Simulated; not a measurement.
# AlH₄+ (triplet): inputs that go wrong at distance Al1–H5 = 1.512 Å

3 inputs are run for AlH₄+ (triplet) as typed; the log has to tell whether the result can be used and what must change.

Method: the settings change from run to run; program: unnamed code, Gaussian basis.

21 further runs of the same task are left out: 12 for a known fault of the program, 8 that didn't finish, 1 set aside as unsound or not needed.

## (1) The system

The geometry derives from a PBE0/def2-TZVP stationary point (not a proven minimum). One bond is set to the value named and the two fragments are kept rigid.

5 atoms, charge 1, spin multiplicity 3.

Atoms are counted from 1 here; the program's logs count them from 0.

Bond lengths: Al1–H2 1.663 Å, Al1–H3 1.663 Å, Al1–H4 1.663 Å, Al1–H5 1.512 Å. Angles: H2–Al1–H3 135.7°, H2–Al1–H4 64.5°, H2–Al1–H5 135.7°, H3–Al1–H4 135.7°, H3–Al1–H5 64.5°, H4–Al1–H5 135.7°.

## (2) Attempt 1

Contents of in.yaml:

```yaml
crystal:
  periodic: [false, false, false]
  atoms:
    - {symbol: Al, position_ang: [0.001875, -0.004161, -0.001841]}
    - {symbol: H, position_ang: [0.623055, 1.406268, 0.624076]}
    - {symbol: H, position_ang: [-0.623079, -1.411577, 0.627094]}
    - {symbol: H, position_ang: [-0.628020, 1.399360, -0.634539]}
    - {symbol: H, position_ang: [0.577863, -1.282664, -0.567361]}
basis:
  gaussian: {orbitals: cc-pVDZ}
total_charge: 1
magnetization: {spin_polarized: false, initial_magnetization: 3}
correlation: {active_space: {window: {electrons: 2, orbitals: 5}, fixed_orbitals: true}}
accuracy: high
```

The run is started by

```bash
$ dft run in.yaml --threads 1 --pin off --events-out ev --progress --plain --max-ram 2393MiB
```

What it wrote:

```text
Error: a molecule whose nuclei and cores have a total charge of 17 cannot have a net charge of 1 together with 3 unpaired electrons
```

It took 0.03 s on 1 thread of Arm Neoverse V1, shared host.

Diagnosis: The run was refused. The number of unpaired electrons doesn't fit the electron count. To mend it, make charge and initial_magnetization agree.

## (3) Attempt 2

Contents of in.yaml:

```yaml
crystal:
  periodic: [false, false, false]
  atoms:
    - {symbol: Al, position_ang: [0.001875, -0.004161, -0.001841]}
    - {symbol: H, position_ang: [0.623055, 1.406268, 0.624076]}
    - {symbol: H, position_ang: [-0.623079, -1.411577, 0.627094]}
    - {symbol: H, position_ang: [-0.628020, 1.399360, -0.634539]}
    - {symbol: H, position_ang: [0.577863, -1.282664, -0.567361]}
basis:
  gaussian: {orbitals: cc-pVDZ}
total_charge: 1
magnetization: {spin_polarized: false, initial_magnetization: 2}
correlation: {active_space: {ras: {orbitals: [7, 2, 29], electrons: 36, max_holes: 2, max_particles: 2}, fixed_orbitals: true}}
accuracy: high
scf: {lower_state_search: full}
```

Same command.

What it wrote:

```text
Functional definition: HF
  name "HF"
  cite "Fock, Z. Phys. 61, 126 (1930) doi:10.1007/BF01340294"
  parent pbe
  exchange = exact_x
  correlation = 0
810 factors; integrals over basis functions are off by at most 3.6e-9 eV
mean field evaluation 1: about -6632.2421 eV, gradient 7.6e0 eV
mean field evaluation 2: about -6632.2462 eV, gradient 7.6e0 eV
mean field evaluation 4: about -6632.7336 eV, gradient 4.0e-1 eV
mean field evaluation 8: about -6632.7414 eV, gradient 2.5e-2 eV
mean field evaluation 16: about -6605.8842 eV, gradient 3.1e1 eV
mean field evaluation 32: about -6632.7325 eV, gradient 4.5e-1 eV
mean field evaluation 64: about -6632.7414 eV, gradient 1.8e-8 eV
mean field -6632.74141850 eV, -243.7487512963 hartree, gradient 6.2e-8 eV, S^2 2.000000; 4 other end points of the search recorded, 0 dependent functions left out
reference -6632.74141850 eV, -243.7487512963 hartree; 9, 7 occupied and 29, 31 virtual orbitals, 810 factors
Error: 36 electrons in 38 orbitals form no window around the highest filled level of the reference
```

Run time: 0.57 s. Hardware: 1 thread of Arm Neoverse V1, shared host.

**Diagnosis.** The run stopped with an error. The electron count of the restricted space is wrong. To mend it, count the correlated electrons again.

## (4) Attempt 3

Contents of in.yaml:

```yaml
crystal:
  periodic: [false, false, false]
  atoms:
    - {symbol: Al, position_ang: [0.001875, -0.004161, -0.001841]}
    - {symbol: H, position_ang: [0.623055, 1.406268, 0.624076]}
    - {symbol: H, position_ang: [-0.623079, -1.411577, 0.627094]}
    - {symbol: H, position_ang: [-0.628020, 1.399360, -0.634539]}
    - {symbol: H, position_ang: [0.577863, -1.282664, -0.567361]}
basis:
  gaussian: {orbitals: cc-pVDZ}
total_charge: 1
magnetization: {spin_polarized: false, initial_magnetization: 2}
correlation: {method: sc_nevpt2, electrons: all, active_space: {window: {electrons: 4, orbitals: 4}, places: [1, 2]}}
```

Launched as before.

What it wrote:

```text
Error: invalid value for `correlation.active_space`: name one of window, places and ras
```

Run time: 0.03 s. Hardware: 1 thread of Arm Neoverse V1, shared host.

**Diagnosis.** The run was refused. The active space is defined twice. Cure: keep one definition.

## (5) Summary

| attempt | level | ended | cause | time |
| --- | --- | --- | --- | --- |
| 1 | CASCI(2,5)/cc-pVDZ | refused | the number of unpaired electrons doesn't fit the electron count | 0.03 s |
| 2 | CISD/cc-pVDZ | stopped by an error | the electron count of the restricted space is wrong | 0.57 s |
| 3 | NEVPT2(4,4)/cc-pVDZ | refused | the active space is defined twice | 0.03 s |

2 refused, 1 stopped by an error.
